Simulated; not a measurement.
**BH3+ (doublet): one geometry, many settings at distance B1–H2 = 1.020 Å**

Aim: run BH3+ (doublet) at one geometry under a spread of methods and options, and see what each costs and gives.

Computed with an electronic-structure code, Gaussian basis. Level: the settings change from run to run.

16 further runs of the same task are left out: 12 that didn't finish, 4 set aside as unsound or not needed.

## 1. The system

The geometry derives from a PBE0/def2-TZVP stationary point (not a proven minimum). One bond is set to the value named and the two fragments are kept rigid.

4 atoms, charge 1, spin multiplicity 2.

Atoms are counted from 1 here; the program's logs count them from 0.

Bond lengths: B1–H2 1.020 Å, B1–H3 1.174 Å, B1–H4 1.276 Å. Angles: H2–B1–H3 145.8°, H2–B1–H4 68.5°, H3–B1–H4 145.8°.

Coordinates:

```xyz
4
charge 1, multiplicity 2
B     0.0000    0.0105    0.0527
H     0.0000    0.5843   -0.7905
H     0.0000    0.0105    1.2269
H     0.0000   -0.7073   -1.0020
```

## 2. CISD/def2-TZVP

Contents of in.yaml:

```yaml
crystal:
  periodic: [false, false, false]
  atoms:
    - {symbol: B, position_ang: [0.000000, 0.010486, 0.052732]}
    - {symbol: H, position_ang: [0.000000, 0.584346, -0.790526]}
    - {symbol: H, position_ang: [0.000000, 0.010486, 1.226946]}
    - {symbol: H, position_ang: [0.000000, -0.707298, -1.002014]}
basis:
  gaussian: {orbitals: def2-TZVP}
total_charge: 1
magnetization: {spin_polarized: false, initial_magnetization: 1}
correlation: {active_space: {ras: {orbitals: [3, 1, 45], electrons: 7, max_holes: 2, max_particles: 2}, fixed_orbitals: true}}
```

Started as:

```bash
> dft run in.yaml --threads 1 --pin off --events-out ev --progress --plain --max-ram 2393MiB
```

Log:

```text
Functional definition: HF
  name "HF"
  cite "Fock, Z. Phys. 61, 126 (1930) doi:10.1007/BF01340294"
  parent pbe
  exchange = exact_x
  correlation = 0
342 factors; integrals over basis functions are off by at most 1.5e-3 eV
mean field evaluation 1: about -705.8108 eV, gradient 1.0e1 eV
mean field evaluation 2: about -705.8106 eV, gradient 1.0e1 eV
mean field evaluation 4: about -706.2871 eV, gradient 5.3e-1 eV
mean field evaluation 8: about -706.2911 eV, gradient 2.7e-3 eV
mean field -706.29113528 eV, -25.9557204804 hartree, gradient 2.7e-6 eV, S^2 0.750000; 0 other end points of the search recorded, 0 dependent functions left out
reference -706.29113528 eV, -25.9557204804 hartree; 4, 3 occupied and 45, 46 virtual orbitals, 342 factors
state -709.49199496 eV, -26.0733499039 hartree
Total energy: -709.49199496 eV, -26.0733499039 hartree
```

Wall time 0.9 s (1 thread of Arm Neoverse V1, shared host).

From the report: 28,935 determinants.

## 3. NEVPT4(SD)(5,4)/6-31G*

Changes to in.yaml since step 2:

```diff
@@ -8,5 +8,5 @@
 basis:
-  gaussian: {orbitals: def2-TZVP}
+  gaussian: {orbitals: "6-31G*"}
 total_charge: 1
 magnetization: {spin_polarized: false, initial_magnetization: 1}
-correlation: {active_space: {ras: {orbitals: [3, 1, 45], electrons: 7, max_holes: 2, max_particles: 2}, fixed_orbitals: true}}
+correlation: {method: fic_nevpt4_sd, electrons: outside_noble_gas, active_space: {window: {electrons: 5, orbitals: 4}}}
```

The command is unchanged.

Log:

```text
Functional definition: HF
  name "HF"
  cite "Fock, Z. Phys. 61, 126 (1930) doi:10.1007/BF01340294"
  parent pbe
  exchange = exact_x
  correlation = 0
235 factors; integrals over basis functions are off by at most 7.0e-4 eV
mean field evaluation 1: about -705.5065 eV, gradient 9.3e0 eV
mean field evaluation 2: about -705.5078 eV, gradient 9.3e0 eV
mean field evaluation 4: about -705.8929 eV, gradient 3.7e-1 eV
mean field evaluation 8: about -705.8951 eV, gradient 1.3e-3 eV
mean field -705.89506494 eV, -25.9411651638 hartree, gradient 1.5e-6 eV, S^2 0.750000; 0 other end points of the search recorded, 0 dependent functions left out
reference -705.89506494 eV, -25.9411651638 hartree; 4, 3 occupied and 17, 18 virtual orbitals, 235 factors
state -706.29133081 eV, -25.9557276659 hartree
state -706.29133081 eV, -25.9557276659 hartree; corrected -707.94765574 eV, -26.0165964843 hartree
Total energy: -707.94765574 eV, -26.0165964843 hartree
```

Run time: 0.27 s. Hardware: 1 thread of Arm Neoverse V1, shared host.

From the report: 24 determinants; active occupations 2.00, 1.98, 1.00, 0.02.

## 4. NEVPT4(SD)(1,4)/cc-pVDZ

Changes to in.yaml since step 3:

```diff
@@ -8,5 +8,7 @@
 basis:
-  gaussian: {orbitals: "6-31G*"}
+  gaussian: {orbitals: cc-pVDZ}
 total_charge: 1
 magnetization: {spin_polarized: false, initial_magnetization: 1}
-correlation: {method: fic_nevpt4_sd, electrons: outside_noble_gas, active_space: {window: {electrons: 5, orbitals: 4}}}
+correlation: {method: fic_nevpt4_sd, electrons: outside_noble_gas, active_space: {window: {electrons: 1, orbitals: 4}}}
+accuracy: high
+scf: {lower_state_search: full}
```

The command is unchanged.

Log:

```text
Functional definition: HF
  name "HF"
  cite "Fock, Z. Phys. 61, 126 (1930) doi:10.1007/BF01340294"
  parent pbe
  exchange = exact_x
  correlation = 0
584 factors; integrals over basis functions are off by at most 3.2e-9 eV
mean field evaluation 1: about -705.5768 eV, gradient 9.2e0 eV
mean field evaluation 2: about -705.5764 eV, gradient 9.2e0 eV
mean field evaluation 4: about -705.9885 eV, gradient 4.2e-1 eV
mean field evaluation 8: about -705.9917 eV, gradient 1.8e-3 eV
mean field evaluation 16: about -674.5166 eV, gradient 3.4e1 eV
mean field evaluation 32: about -705.9920 eV, gradient 1.3e-1 eV
mean field -705.99167545 eV, -25.9447155343 hartree, gradient 2.4e-8 eV, S^2 0.750000; 3 other end points of the search recorded, 0 dependent functions left out
reference -705.99167545 eV, -25.9447155343 hartree; 4, 3 occupied and 25, 26 virtual orbitals, 584 factors
state -705.99167545 eV, -25.9447155343 hartree
state -705.99167545 eV, -25.9447155343 hartree; corrected -708.46936155 eV, -26.0357688192 hartree
WARN: 3 active orbitals are nearly empty or full. The corrections depend on them more than the energy does, and are more stable in an active space without them
Total energy: -708.46936155 eV, -26.0357688192 hartree
```

It took 0.54 s on 1 thread of Arm Neoverse V1, shared host.

From the report: 3 determinants; active occupations 1.00, 0.00, 0.00, 0.00. The report marks this result as in doubt.

## 5. BCCD(T) on ROHF/cc-pVDZ

Changes to in.yaml since step 4:

```diff
@@ -11,4 +11,3 @@
 magnetization: {spin_polarized: false, initial_magnetization: 1}
-correlation: {method: fic_nevpt4_sd, electrons: outside_noble_gas, active_space: {window: {electrons: 1, orbitals: 4}}}
-accuracy: high
-scf: {lower_state_search: full}
+correlation: {method: bccd_t, electrons: all}
+output: {forces: true}
```

Same command.

Log:

```text
Functional definition: HF
  name "HF"
  cite "Fock, Z. Phys. 61, 126 (1930) doi:10.1007/BF01340294"
  parent pbe
  exchange = exact_x
  correlation = 0
261 factors; integrals over basis functions are off by at most 1.3e-3 eV
mean field evaluation 1: about -705.5768 eV, gradient 9.2e0 eV
mean field evaluation 2: about -705.5764 eV, gradient 9.2e0 eV
mean field evaluation 4: about -705.9885 eV, gradient 4.2e-1 eV
mean field evaluation 8: about -705.9917 eV, gradient 1.8e-3 eV
mean field evaluation 16: about -705.9917 eV, gradient 1.3e-6 eV
mean field -705.99167349 eV, -25.9447154625 hartree, gradient 1.3e-6 eV, S^2 0.750000; 0 other end points of the search recorded, 0 dependent functions left out
reference -705.99167349 eV, -25.9447154625 hartree; 4, 3 occupied and 25, 26 virtual orbitals, 261 factors
second order -1.90613787 eV of doubles, -0.07209180 eV of singles
cycle   1  -2.38459433 eV  change   -4.1e-1 eV  update   4.1e-2
cycle   2  -2.52214261 eV  change   -1.4e-1 eV  update   1.5e-2
cycle   3  -2.52641239 eV  change   -4.3e-3 eV  update   4.4e-3
cycle   4  -2.52669976 eV  change   -2.9e-4 eV  update   1.6e-3
cycle   5  -2.52628383 eV  change    4.2e-4 eV  update   6.3e-4
cycle   6  -2.52639980 eV  change   -1.2e-4 eV  update   3.2e-4
cycle   7  -2.52648346 eV  change   -8.4e-5 eV  update   1.4e-4
cycle   8  -2.52642425 eV  change    5.9e-5 eV  update   5.0e-5
cycle   9  -2.52643381 eV  change   -9.6e-6 eV  update   1.7e-5
cycle  10  -2.52643360 eV  change    2.0e-7 eV  update   4.8e-6
cycle  11  -2.52643373 eV  change   -1.2e-7 eV  update   1.5e-6
perturbative correction -0.03159135 eV, -0.0011609607 hartree
the calculation of the forces begins
Total energy: -708.54969857 eV, -26.0387211501 hartree
Atom 0 at     0.000000     0.010486     0.052732 Å, force    -0.000000    -3.934493     7.473321 eV/Å
Atom 1 at     0.000000     0.584346    -0.790526 Å, force     0.000000     4.801360    -7.220313 eV/Å
Atom 2 at     0.000000     0.010486     1.226946 Å, force    -0.000000    -0.280565     0.281443 eV/Å
Atom 3 at     0.000000    -0.707298    -1.002014 Å, force    -0.000000    -0.586302    -0.534451 eV/Å
Dipole moment:     0.000000    -0.073689    -0.232785 e Å
```

It took 1 s on 1 thread of Arm Neoverse V1, shared host.

From the report: correlation -2.5580 eV; largest double amplitude 0.04.

## 6. BCCD/aug-cc-pVDZ

Changes to in.yaml since step 5:

```diff
@@ -8,6 +8,8 @@
 basis:
-  gaussian: {orbitals: cc-pVDZ}
+  gaussian: {orbitals: aug-cc-pVDZ}
 total_charge: 1
-magnetization: {spin_polarized: false, initial_magnetization: 1}
-correlation: {method: bccd_t, electrons: all}
-output: {forces: true}
+magnetization: {spin_polarized: true, initial_magnetization: 1}
+hamiltonian: {xc: {name: PBE}}
+correlation: {method: bccd, electrons: outside_noble_gas}
+accuracy: high
+scf: {lower_state_search: full}
```

Same command.

Log:

```text
Functional definition: PBE
  name "PBE"
  cite "Perdew, Burke & Ernzerhof, Phys. Rev. Lett. 77, 3865 (1996) doi:10.1103/PhysRevLett.77.3865"
  parent pbe
  parameter kappa = 0.804
  parameter beta = 0.06672455060314922
  exchange = pbe_x(kappa = kappa, mu = beta*pi^2/3)
  correlation = pbe_c(beta = beta)
921 factors; integrals over basis functions are off by at most 2.9e-9 eV
mean field evaluation 1: about -707.8513 eV, gradient 1.5e1 eV
mean field evaluation 2: about -707.8462 eV, gradient 1.5e1 eV
mean field evaluation 4: about -709.5749 eV, gradient 1.2e0 eV
mean field evaluation 8: about -709.5856 eV, gradient 6.3e-3 eV
mean field evaluation 16: about -709.5856 eV, gradient 4.6e-7 eV
mean field evaluation 32: about -709.5856 eV, gradient 1.0e-4 eV
mean field -709.58558606 eV, -26.0767893135 hartree, gradient 9.6e-8 eV, S^2 0.752993; 2 other end points of the search recorded, 0 dependent functions left out
1 core orbitals not correlated: weight in the atoms' cores, before any rotation towards them, 1.000 or more for the frozen orbitals, at most 0.000 for the correlated occupied ones
reference -705.99613255 eV, -25.9448793297 hartree; 3, 2 occupied and 46, 47 virtual orbitals, 921 factors
second order -1.94512568 eV of doubles, -0.08814293 eV of singles
cycle   1  -2.42167580 eV  change   -3.9e-1 eV  update   3.9e-2
cycle   2  -2.55380501 eV  change   -1.3e-1 eV  update   1.3e-2
cycle   3  -2.55891713 eV  change   -5.1e-3 eV  update   3.1e-3
cycle   4  -2.55942303 eV  change   -5.1e-4 eV  update   1.0e-3
cycle   5  -2.55937550 eV  change    4.8e-5 eV  update   4.2e-4
cycle   6  -2.55938880 eV  change   -1.3e-5 eV  update   1.4e-4
cycle   7  -2.55941177 eV  change   -2.3e-5 eV  update   5.8e-5
cycle   8  -2.55939450 eV  change    1.7e-5 eV  update   3.0e-5
cycle   9  -2.55938727 eV  change    7.2e-6 eV  update   1.5e-5
cycle  10  -2.55939006 eV  change   -2.8e-6 eV  update   4.9e-6
cycle  11  -2.55939011 eV  change   -5.0e-8 eV  update   1.6e-6
cycle  12  -2.55938982 eV  change    2.9e-7 eV  update   5.2e-7
cycle  13  -2.55938961 eV  change    2.1e-7 eV  update   1.8e-7
cycle  14  -2.55938967 eV  change   -6.1e-8 eV  update   7.1e-8
cycle  15  -2.55938970 eV  change   -3.0e-8 eV  update   3.2e-8
cycle  16  -2.55938970 eV  change   -7.0e-9 eV  update   1.7e-8
cycle  17  -2.55938971 eV  change   -2.5e-9 eV  update   1.1e-8
cycle  18  -2.55938974 eV  change   -3.3e-8 eV  update   4.2e-8
cycle  19  -2.55938975 eV  change   -8.5e-9 eV  update   1.1e-8
cycle  20  -2.55938975 eV  change  -6.4e-11 eV  update   2.6e-9
cycle  21  -2.55938975 eV  change   5.0e-10 eV  update  8.4e-10
cycle  22  -2.55938975 eV  change   5.7e-11 eV  update  3.2e-10
Total energy: -708.55552229 eV, -26.0389351681 hartree
```

It took 5 s on 1 thread of Arm Neoverse V1, shared host; peak memory 0.25 GiB.

From the report: ⟨S²⟩ of the determinant 0.753 (pure doublet: 0.75); correlation -2.5594 eV; largest double amplitude 0.04.

## 7. The runs in one table

Where basis and cores are those of an earlier FCI/cc-pVDZ run (-708.5123 eV), and the state is the same kind, the miss against it is given. † marks a result that the program doubts.

```tsv
level	correlated	functions	energy (eV)	from FCI (meV)	time
CISD/def2-TZVP	all	49	-709.4920		0.9 s
NEVPT4(SD)(5,4)/6-31G*	outside noble gas	21	-707.9477		0.27 s
NEVPT4(SD)(1,4)/cc-pVDZ †	outside noble gas	29	-708.4694	42.9	0.54 s
BCCD(T) on ROHF/cc-pVDZ	all	29	-708.5497		1 s
BCCD/aug-cc-pVDZ (on PBE orbitals)	outside noble gas	50	-708.5555		5 s
```

## 8. Results

```
quantity                                    value
    runs                                        5
quickest           NEVPT4(SD)(5,4)/6-31G*, 0.27 s
 slowest  BCCD/aug-cc-pVDZ (on PBE orbitals), 5 s
```

Total energies in different bases, with other cores or another treatment of relativity can't be set against each other. BCCD/aug-cc-pVDZ (on PBE orbitals) took 19 times as long as NEVPT4(SD)(5,4)/6-31G*; the jobs differ in more than the method.
